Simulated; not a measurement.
## Rock-salt BaO

These are r²SCANh (plane waves, PAW) values and carry that method's errors.

Numerical settings: plane-wave cutoff 520 eV, 8×8×8 k mesh, Fermi–Dirac smearing 0.01 eV, scalar-relativistic PAW data made under PBE.

Cell (relaxed at this level):

```
BaO
1.0
    0.00000     2.76716     2.76716
    2.76716     0.00000     2.76716
    2.76716     2.76716     0.00000
Ba O
1 1
Direct
  0.00000   0.00000   0.00000
  0.50000   0.50000   0.50000
```

For rock-salt BaO, the bulk modulus B0 is 77.3 GPa. The band gap is 3.11 eV (on the SCF k mesh) and the Γ–Γ gap is 5.42 eV. The pressure derivative B′ of the bulk modulus is 4.5.

Measured, for comparison: band gap 4.4 eV (temperature not stated, not corrected to a static lattice; as tabulated in Abedi et al. (2022), arXiv:2211.14644); bulk modulus 74.1 GPa (300 K, not corrected to a static lattice; as tabulated in Santana et al. (2016), arXiv:1608.06321). Computed (rounded) less measured: bulk modulus +4 %. A static lattice is as a rule a little smaller and stiffer than an uncorrected measurement, which narrows the difference in the bulk modulus and would widen misses of the other sign.

Spin–orbit coupling is not included.

Static lattice: no zero-point or thermal effects.
